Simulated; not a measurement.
Rock-salt SrTe, treated with PBEsol-D3(BJ) (PAW).

Settings: plane-wave cutoff 520 eV, 10×10×10 k mesh, Fermi–Dirac smearing 0.01 eV, scalar-relativistic PAW data made under PBE.

Cell (relaxed at this level):

SrTe is modelled in the cubic space group Fm-3m (No. 225), the rock salt structure, Pearson symbol cF8. Lattice parameters: a = b = c = 6.5048 Å, α = β = γ = 90.00°. Sr on 4a has 6 Te at 3.252 Å (octahedral). Te on 4b sees 6 Sr at 3.252 Å (octahedral). (Neighbours: up to the widest gap in distance over summed covalent radii, below 1.35, at either atom; cation-cation and far metal-metal contacts left out.)
(The calculation used a cell of 2 atoms; values per cell refer to that cell.)

Q: Estimate the band gap, bulk modulus B0 and Γ–Γ gap that the calculation returns.

A: 
- band gap: 1.43 eV
- bulk modulus B0: 39.5 GPa
- Γ–Γ gap: 3.04 eV

Measured, for comparison: bulk modulus 39.5 GPa (temperature not stated, no zero-point or thermal correction; as tabulated in Roshan et al. (2021), arXiv:2110.13857). Computed (rounded) less measured: bulk modulus 0.0 %.

Spin–orbit coupling is not included; with these elements it can move the gap by several tenths of an eV or more.

Computed values are for the static lattice.
